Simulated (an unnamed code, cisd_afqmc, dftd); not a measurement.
System: SiF₄, charge 0, singlet. SiF4 (tetrafluorosilane, SMILES F[Si](F)(F)F).
B3LYP-D3(BJ)/def2-TZVP minimum from the unnamed code:
```xyz
5

Si     0.0000     0.0000     0.0000
F      0.9027     0.9354     0.8757
F     -0.8806    -0.8997     0.9336
F     -0.9289     0.8739    -0.9111
F      0.9068    -0.9096    -0.8983
```
Charge 0, spin multiplicity 1.

Quantity: enthalpy of formation at 298 K (by atomisation, with harmonic B3LYP-D3(BJ) thermal terms and the atoms' measured values of the G2/97 table; no spin-orbit terms), in kcal/mol. Radicals and triplets start from unrestricted determinants; spin-orbit coupling is neglected. Correlated methods leave the cores frozen. Rows without X2C or -DK are non-relativistic. The Monte Carlo rows (phaseless AFQMC, CISD trial, step 0.005/hartree) carry one-sigma bars that omit the constraint's bias. Outlying blocks are dropped, and bars are widened where a walk drifts. Over all cases where full CI ran beside it in this data, AFQMC minus full CI had a median of +0.1 mEh and passed +0.4 mEh in a tenth of the cases. CBS(X,Y): correlation extrapolated as X^-3, Hartree-Fock from the larger set (Q,5: extrapolated as (X+1)exp(-9√X)). A bracket is a step between two methods taken in the basis named. Functionals run without relativity, which enters their misses. Double hybrids freeze cores in their MP2 part. 'core' is core correlation in cc-pwCVTZ (1s frozen past Ne), 'X2C' scalar relativity in cc-pVTZ-DK, both at CCSD(T).

Measured: -386.0 kcal/mol, -1615.0 kJ/mol (G2/97 table in ASE (Curtiss et al.)); atomic spin-orbit terms, which the calculations lack, would raise the computed values.

```tsv
level	program	enthalpy of formation at 298 K (kcal/mol)	error against that value
r2SCAN-D3(BJ)/def2-TZVPD	unnamed code + dftd3	-380.8	5.2
r2SCAN-D4/def2-TZVPD	unnamed code + dftd4	-380.9	5.1
PBE0-D4/def2-TZVPD	unnamed code + dftd4	-367.4	18.6
B2GP-PLYP-D4/def2-TZVPD	unnamed code + dftd4	-377.1	8.9
MP2/CBS(cc-pV(T+d)Z,cc-pV(Q+d)Z)	unnamed code	-420.3	-34.3
MP2/CBS(cc-pV(Q+d)Z,cc-pV(5+d)Z)	unnamed code	-422.0	-36.0
CCSD/cc-pV(D+d)Z	unnamed code	-303.2	82.8
CCSD/cc-pV(Q+d)Z	unnamed code	-372.5	13.5
CCSD(T)/cc-pV(Q+d)Z	unnamed code	-382.4	3.6
CCSD(T)/CBS(cc-pV(T+d)Z,cc-pV(Q+d)Z) + core + X2C	unnamed code	-387.6	-1.6
CCSD(T)/CBS(cc-pV(Q+d)Z,cc-pV(5+d)Z)	unnamed code	-390.4	-4.4
CCSDT(Q)/cc-pV(D+d)Z	unnamed code	-309.1	76.9
AFQMC/CISD/cc-pV(T+d)Z	cisd_afqmc	-367.5 ± 0.3	18.5
CCSD(T)/CBS(cc-pV(Q+d)Z,cc-pV(5+d)Z) + [AFQMC/CISD - CCSD(T)]/cc-pV(T+d)Z + core + X2C	unnamed code + cisd_afqmc	-389.1 ± 0.3	-3.1
CCSD(T)/CBS(cc-pV(Q+d)Z,cc-pV(5+d)Z) + [CCSDT(Q) - CCSD(T)]/cc-pV(D+d)Z + core + X2C	unnamed code	-389.4	-3.4
```

The highest level lies 3.4 kcal/mol below the tabulated value, which was not checked at its source; the omitted spin-orbit terms of the Si and F atoms would close part of that gap.
